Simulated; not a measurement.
**Mg2 (triplet): one geometry, many settings at distance Mg1–Mg2 = 4.424 Å**

Aim: run Mg2 (triplet) at one geometry under a spread of methods and options, and see what each costs and gives.

The runs use an electronic-structure code, Gaussian basis; the settings change from run to run.

25 further runs of the same task are left out: 5 for a known fault of the program, 16 that didn't finish, 4 set aside as unsound or not needed.

## (1) What is computed

The geometry derives from a PBE0/def2-TZVP stationary point (not a proven minimum). One bond is set to the value named and the two fragments are kept rigid.

2 atoms, charge 0, spin multiplicity 3.

Atoms are counted from 1 here; the program's logs count them from 0.

No contacts short enough for the rule that draws bonds.

## (2) CCSDT(Q) on UHF/def2-mTZVP

The input, in.yaml:

```yaml
crystal:
  periodic: [false, false, false]
  atoms:
    - {symbol: Mg, position_ang: [0.000000, 0.000000, 0.000000]}
    - {symbol: Mg, position_ang: [0.000000, 0.000000, 4.424000]}
basis:
  gaussian: {orbitals: def2-mTZVP}
magnetization: {spin_polarized: true, initial_magnetization: 2}
hamiltonian: {pseudopotentials: {relativity: scalar}}
correlation: {method: ccsdt_q, electrons: outside_noble_gas}
scf: {omitted_lower_state_checks: [cluster_reference]}
```

Run with:

```bash
> dft run in.yaml --threads 1 --pin off --events-out ev --progress --plain --max-ram 2393MiB
```

The program printed:

```text
Functional definition: HF
  name "HF"
  cite "Fock, Z. Phys. 61, 126 (1930) doi:10.1007/BF01340294"
  parent pbe
  exchange = exact_x
  correlation = 0
these checks for a lower state are left out or cut short: cluster_reference
495 factors; integrals over basis functions are off by at most 1.7e-7 eV
mean field evaluation 1: about -10872.2984 eV, gradient 1.8e0 eV
mean field evaluation 2: about -10872.3568 eV, gradient 1.7e0 eV
mean field evaluation 4: about -10872.4520 eV, gradient 3.3e-1 eV
mean field evaluation 8: about -10872.4610 eV, gradient 6.5e-3 eV
mean field evaluation 16: about -10872.4610 eV, gradient 5.0e-4 eV
mean field evaluation 32: about -10873.7301 eV, gradient 1.5e-5 eV
mean field evaluation 64: about -10872.8355 eV, gradient 2.5e-6 eV
mean field evaluation 96: about -10873.7960 eV, gradient 2.4e-1 eV
mean field evaluation 128: about -10873.7113 eV, gradient 5.9e-1 eV
mean field evaluation 160: about -10873.7300 eV, gradient 8.0e-2 eV
mean field evaluation 192: about -10871.7450 eV, gradient 1.1e-3 eV
mean field -10873.73014363 eV, -399.6022122994 hartree, gradient 3.2e-6 eV, S^2 2.003513; 20 other end points of the search recorded, 0 dependent functions left out
10 core orbitals not correlated: weight in the atoms' cores, before any rotation towards them, 1.000 or more for the frozen orbitals, at most 0.000 for the correlated occupied ones
reference -10873.73014363 eV, -399.6022122994 hartree; 3, 1 occupied and 15, 17 virtual orbitals, 495 factors
second order -0.43241611 eV of doubles, -0.00000000 eV of singles
cycle   1  -0.58962055 eV  change   -1.6e-1 eV  update   5.3e-2
cycle   2  -0.69466862 eV  change   -1.1e-1 eV  update   2.6e-2
cycle   3  -0.69802602 eV  change   -3.4e-3 eV  update   9.2e-3
cycle   4  -0.70567826 eV  change   -7.7e-3 eV  update   7.1e-3
cycle   5  -0.70589411 eV  change   -2.2e-4 eV  update   5.7e-3
cycle   6  -0.71110806 eV  change   -5.2e-3 eV  update   3.8e-3
cycle   7  -0.71501245 eV  change   -3.9e-3 eV  update   2.9e-3
cycle   8  -0.71333073 eV  change    1.7e-3 eV  update   2.6e-3
cycle   9  -0.71374903 eV  change   -4.2e-4 eV  update   2.5e-3
cycle  10  -0.71492282 eV  change   -1.2e-3 eV  update   2.5e-3
cycle  11  -0.71632322 eV  change   -1.4e-3 eV  update   2.5e-3
cycle  12  -0.72163029 eV  change   -5.3e-3 eV  update   2.4e-3
cycle  13  -0.73343026 eV  change   -1.2e-2 eV  update   2.2e-3
cycle  14  -0.73489558 eV  change   -1.5e-3 eV  update   1.8e-3
cycle  15  -0.74131460 eV  change   -6.4e-3 eV  update   1.3e-3
cycle  16  -0.74056548 eV  change    7.5e-4 eV  update   1.1e-3
cycle  17  -0.74489349 eV  change   -4.3e-3 eV  update   7.4e-4
cycle  18  -0.74438010 eV  change    5.1e-4 eV  update   3.0e-4
cycle  19  -0.74476587 eV  change   -3.9e-4 eV  update   1.7e-4
cycle  20  -0.74459716 eV  change    1.7e-4 eV  update   8.1e-5
cycle  21  -0.74462366 eV  change   -2.7e-5 eV  update   4.5e-5
cycle  22  -0.74458421 eV  change    3.9e-5 eV  update   2.6e-5
cycle  23  -0.74458577 eV  change   -1.6e-6 eV  update   1.2e-5
cycle  24  -0.74457908 eV  change    6.7e-6 eV  update   8.4e-6
cycle  25  -0.74457220 eV  change    6.9e-6 eV  update   3.6e-6
cycle  26  -0.74457070 eV  change    1.5e-6 eV  update   2.3e-6
cycle  27  -0.74456747 eV  change    3.2e-6 eV  update   9.3e-7
cycle  28  -0.74456659 eV  change    8.8e-7 eV  update   4.8e-7
cycle  29  -0.74456562 eV  change    9.7e-7 eV  update   2.9e-7
cycle  30  -0.74456599 eV  change   -3.7e-7 eV  update   1.5e-7
perturbative correction -0.00026988 eV, -0.0000099181 hartree
WARN: these amplitudes may be one of several solutions (largest doubles amplitude 0.59, level shift 0.00 eV)
Total energy: -10874.47497950 eV, -399.6295845129 hartree
Relativity: scalar
Checks for a lower state left out: cluster_reference
```

Run time: 2.2 s. Hardware: 1 thread of Arm Neoverse V1, shared host.

From the report: ⟨S²⟩ of the determinant 2.004 (pure triplet: 2.00); correlation -0.7448 eV; T1 0.088; largest double amplitude 0.59. The report flags that the cluster equations may have other roots.

## (3) CASSCF(2,5)/def2-SVP

The input, in.yaml:

```yaml
crystal:
  periodic: [false, false, false]
  atoms:
    - {symbol: Mg, position_ang: [0.000000, 0.000000, 0.000000]}
    - {symbol: Mg, position_ang: [0.000000, 0.000000, 4.424000]}
basis:
  gaussian: {orbitals: def2-SVP}
magnetization: {spin_polarized: false, initial_magnetization: 2}
correlation: {active_space: {window: {electrons: 2, orbitals: 5}}}
accuracy: high
```

The command is unchanged.

The program printed:

```text
Functional definition: HF
  name "HF"
  cite "Fock, Z. Phys. 61, 126 (1930) doi:10.1007/BF01340294"
  parent pbe
  exchange = exact_x
  correlation = 0
580 factors; integrals over basis functions are off by at most 3.0e-9 eV
mean field evaluation 1: about -10856.5178 eV, gradient 2.9e0 eV
mean field evaluation 2: about -10856.6477 eV, gradient 3.0e0 eV
mean field evaluation 4: about -10857.0468 eV, gradient 6.8e-1 eV
mean field evaluation 8: about -10857.0966 eV, gradient 1.4e-2 eV
mean field evaluation 16: about -10857.0968 eV, gradient 1.5e-8 eV
mean field evaluation 32: about -10857.4527 eV, gradient 3.7e-7 eV
mean field evaluation 64: about -10857.4561 eV, gradient 2.3e-1 eV
mean field evaluation 96: about -10857.0968 eV, gradient 2.5e-8 eV
mean field evaluation 128: about -10856.4377 eV, gradient 4.1e-1 eV
mean field evaluation 160: about -10855.7251 eV, gradient 5.0e0 eV
mean field evaluation 192: about -10857.0800 eV, gradient 2.3e0 eV
mean field evaluation 224: about -10856.3871 eV, gradient 4.5e-4 eV
mean field evaluation 256: about -10857.0968 eV, gradient 4.6e-5 eV
mean field -10857.49846050 eV, -399.0057089466 hartree, gradient 1.4e-8 eV, S^2 2.000000; 17 other end points of the search recorded, 0 dependent functions left out
reference -10857.49846050 eV, -399.0057089466 hartree; 13, 11 occupied and 23, 25 virtual orbitals, 580 factors
state -10857.53954380 eV, -399.0072187298 hartree
Total energy: -10857.53954380 eV, -399.0072187298 hartree
```

Wall time 12 s (1 thread of Arm Neoverse V1, shared host).

From the report: 25 determinants; active occupations 1.00, 1.00, 0.00, 0.00, 0.00.

## (4) NEVPT2(2,4)/def2-mTZVP

The input, in.yaml:

```yaml
crystal:
  periodic: [false, false, false]
  atoms:
    - {symbol: Mg, position_ang: [0.000000, 0.000000, 0.000000]}
    - {symbol: Mg, position_ang: [0.000000, 0.000000, 4.424000]}
basis:
  gaussian: {orbitals: def2-mTZVP}
magnetization: {spin_polarized: false, initial_magnetization: 2}
correlation: {method: sc_nevpt2, electrons: outside_noble_gas, active_space: {window: {electrons: 2, orbitals: 4}, states: [{multiplicity: 3, weights: [0.5, 1, 1, 0.5]}]}}
accuracy: high
scf: {lower_state_search: full}
output: {forces: true}
```

Launched as before.

The program printed:

```text
Functional definition: HF
  name "HF"
  cite "Fock, Z. Phys. 61, 126 (1930) doi:10.1007/BF01340294"
  parent pbe
  exchange = exact_x
  correlation = 0
511 factors; integrals over basis functions are off by at most 1.5e-8 eV
mean field evaluation 1: about -10856.6797 eV, gradient 2.2e0 eV
mean field evaluation 2: about -10856.9671 eV, gradient 1.9e0 eV
mean field evaluation 4: about -10857.0963 eV, gradient 3.6e-1 eV
mean field evaluation 8: about -10857.1074 eV, gradient 2.8e-3 eV
mean field evaluation 16: about -10857.1075 eV, gradient 1.1e-4 eV
mean field evaluation 32: about -10858.4751 eV, gradient 1.6e-3 eV
mean field evaluation 64: about -10857.5864 eV, gradient 5.5e-2 eV
mean field evaluation 96: about -10857.5625 eV, gradient 9.9e-1 eV
mean field evaluation 128: about -10857.1073 eV, gradient 1.5e-2 eV
mean field evaluation 160: about -10858.4149 eV, gradient 9.0e-1 eV
mean field evaluation 192: about -10857.5183 eV, gradient 4.9e0 eV
mean field evaluation 224: about -10858.4189 eV, gradient 1.0e0 eV
mean field evaluation 256: about -10858.2640 eV, gradient 8.0e-5 eV
mean field evaluation 288: about -10857.5881 eV, gradient 2.2e-2 eV
mean field evaluation 320: about -10857.1075 eV, gradient 1.4e-7 eV
mean field -10858.47510244 eV, -399.0415998760 hartree, gradient 7.5e-8 eV, S^2 2.000000; 22 other end points of the search recorded, 0 dependent functions left out
reference -10857.58808425 eV, -399.0090025585 hartree; 13, 11 occupied and 15, 17 virtual orbitals, 511 factors
state -10858.44542461 eV, -399.0405092356 hartree
state -10858.26045758 eV, -399.0337118229 hartree
state -10858.25851970 eV, -399.0336406072 hartree
state -10850.94123660 eV, -398.7647354129 hartree
state -10858.44542461 eV, -399.0405092356 hartree; corrected -10858.89031489 eV, -399.0568586522 hartree
state -10858.26045758 eV, -399.0337118229 hartree; corrected -10858.68032506 eV, -399.0491416682 hartree
state -10858.25851970 eV, -399.0336406072 hartree; corrected -10858.67838196 eV, -399.0490702606 hartree
state -10850.94123660 eV, -398.7647354129 hartree; corrected -10851.41445457 eV, -398.7821258526 hartree
the calculation of the forces begins
Total energy: -10857.50369725 eV, -399.0059013937 hartree
Atom 0 at     0.000000     0.000000     0.000000 Å, force    -0.000000    -0.000000     0.065333 eV/Å
Atom 1 at     0.000000     0.000000     4.424000 Å, force     0.000000     0.000000    -0.065333 eV/Å
Dipole moment:     0.000000     0.000000    -0.081664 e Å
```

Run time: 3.8 s. Hardware: 1 thread of Arm Neoverse V1, shared host.

From the report: 8 determinants; active occupations (of the averaged states) 0.83, 0.50, 0.33, 0.33.

[end of part 1 of 2]
